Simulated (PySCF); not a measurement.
**B3LYP/STO-6G run of P2 (diphosphorus)**

Aim: the vertical ionisation energy of P2 (diphosphorus) at B3LYP/STO-6G, from 2 runs. Input form: a Python script.

Program for the calculation: PySCF 2.14.0.

21 further runs of the same task are left out: 10 that didn't finish, 11 set aside as unsound or not needed.

**The experiment to reproduce.**

NIST CCCBDB quotes, for the gas: vertical ionisation energy 10.62 eV.

The runs below are set against these values where they give the same quantity.

## (1) The structure to begin with

P2 has 2 atoms, charge 0, and is taken as a singlet. As SMILES, `P#P`. Geometry: the measured bond length.

Bond lengths: P1–P2 1.893 Å.

## (2) A single-point energy at B3LYP/STO-6G

calc.py

```python
from pyscf import gto, dft

mol = gto.Mole()
mol.atom = '''
P      0.000000     0.000000     0.000000
P      0.000000     0.000000     3.578007
'''
mol.basis = 'sto-6g'
mol.max_memory = 1860
mol.verbose = 3
mol.charge = 0
mol.unit = 'bohr'
mol.build()

ks = dft.RKS(mol)
ks.xc = 'b3lyp'
ks.grids.level = 5
ks.conv_tol = 1e-10
ks.kernel()
if not ks.converged:
    ks = ks.newton().run(ks.mo_coeff, ks.mo_occ)

energy = ks.e_tot
print('E = %.10f Eh' % energy)
```

Command:

```sh
$ OMP_NUM_THREADS=1 python calc.py
```

Output:

```text
converged SCF energy = -680.210584779395
E = -680.2105847794 Eh
```

It took 1.7 s on 1 thread of Arm Neoverse V1, shared host; peak memory 0.17 GiB.

## (3) The doublet cation at the same level

input.py

```python
from pyscf import gto, dft

system = gto.M(
    atom='''
P      0.000000     0.000000     0.000000
P      0.000000     0.000000     1.893400
''',
    verbose=4,
    basis='sto-6g',
    max_memory=1860,
    spin=1,
    charge=1,
)

mf = dft.UKS(system, xc='b3lyp')
mf.conv_tol = 1e-10
mf.grids.level = 5
mf.kernel()
if not mf.converged:
    mf = mf.newton().run(mf.mo_coeff, mf.mo_occ)

e_final = mf.e_tot
print(f'total energy: {e_final:.8f} hartree')
```

Command:

```sh
$ OMP_NUM_THREADS=1 python input.py
```

Output:

```text
PySCF version 2.14.0

[INPUT] num. atoms = 2
[INPUT] num. electrons = 29
[INPUT] charge = 1
[INPUT] spin (= nelec alpha-beta = 2S) = 1
[INPUT] symmetry False subgroup None
[INPUT] Mole.unit = angstrom
[INPUT] Symbol           X                Y                Z      unit          X                Y                Z       unit  Magmom
[INPUT]  1 P      0.000000000000   0.000000000000   0.000000000000 AA    0.000000000000   0.000000000000   0.000000000000 Bohr   0.0
[INPUT]  2 P      0.000000000000   0.000000000000   1.893400000000 AA    0.000000000000   0.000000000000   3.578007444251 Bohr   0.0

nuclear repulsion = 62.8841620666526
number of shells = 10
number of NR pGTOs = 108
number of NR cGTOs = 18
basis = sto-6g
ecp = {}

******** <class 'pyscf.dft.uks.UKS'> ********
method = UKS
initial guess = minao
damping factor = 0
level_shift factor = 0
DIIS = <class 'pyscf.scf.diis.CDIIS'>
diis_start_cycle = 1
diis_space = 8
diis_damp = 0
SCF conv_tol = 1e-10
SCF conv_tol_grad = None
SCF max_cycles = 50
direct_scf = True
direct_scf_tol = 1e-13
number electrons alpha = 15  beta = 14
XC library pyscf.dft.libxc version 7.0.0
    S. Lehtola, C. Steigemann, M. J.T. Oliveira, and M. A.L. Marques.,  SoftwareX 7, 1–5 (2018)
XC functionals = b3lyp
    P. J. Stephens, F. J. Devlin, C. F. Chabalowski, and M. J. Frisch.,  J. Phys. Chem. 98, 11623 (1994)
radial grids:
    Treutler-Ahlrichs [JCP 102, 346 (1995); DOI:10.1063/1.469408] (M4) radial grids

becke partition: Becke, JCP 88, 2547 (1988); DOI:10.1063/1.454033
pruning grids: <function nwchem_prune>
grids dens level: 5
symmetrized grids: False
atomic radii adjust function: <function treutler_atomic_radii_adjust>
small_rho_cutoff = 0
Set gradient conv threshold to 1e-05
tot grids = 87176
init E= -680.049998805475
[... the frontier-level lines of each cycle are left out ...]



cycle= 1 E= -679.930957826003  delta_E= 0.119  |g|= 0.0698  |ddm|= 1.75
cycle= 2 E= -679.936741615078  delta_E= -0.00578  |g|= 0.00792  |ddm|= 0.308
cycle= 3 E= -679.936812314242  delta_E= -7.07e-05  |g|= 0.000246  |ddm|= 0.0308
cycle= 4 E= -679.936812419805  delta_E= -1.06e-07  |g|= 1.47e-05  |ddm|= 0.00132
cycle= 5 E= -679.936812420168  delta_E= -3.63e-10  |g|= 2.69e-07  |ddm|= 8.11e-05
cycle= 6 E= -679.936812420167  delta_E= 4.55e-13  |g|= 3.26e-08  |ddm|= 1.02e-06
Extra cycle  E= -679.936812420167  delta_E=    0  |g|= 3.23e-08  |ddm|= 6.62e-07
converged SCF energy = -679.936812420167  <S^2> = 0.75022038  2S+1 = 2.0002204
total energy: -679.93681242 hartree
```

It took 2.4 s on 1 thread of Arm Neoverse V1, shared host; peak memory 0.18 GiB.

## (4) Summary of results

At B3LYP/STO-6G:

```
                                          quantity          value
                          singlet P2: total energy  -680.21058 Eh
                         singlet P2: dipole moment         0.00 D
                           singlet P2: HOMO energy       -3.76 eV
                           singlet P2: LUMO energy        2.26 eV
                         singlet P2: HOMO–LUMO gap        6.03 eV
                      doublet cation: total energy  -679.93681 Eh
doublet cation: HOMO energy (highest over α and β)      -12.86 eV
 doublet cation: LUMO energy (lowest over α and β)      -11.09 eV
                              doublet cation: ⟨S²⟩          0.750
vertical ionisation energy (to the doublet cation)       7.450 eV
```

**Reading.** The vertical ionisation energy comes to 7.45 eV (719 kJ/mol). −ε(HOMO) before ionisation, 3.76 eV, is 3.69 eV below this ionisation energy. The measured vertical value is 10.62 eV (NIST CCCBDB): this level is 3.17 eV (30 %) too low. In a minimal basis such a difference can be off by several eV, whatever the method.
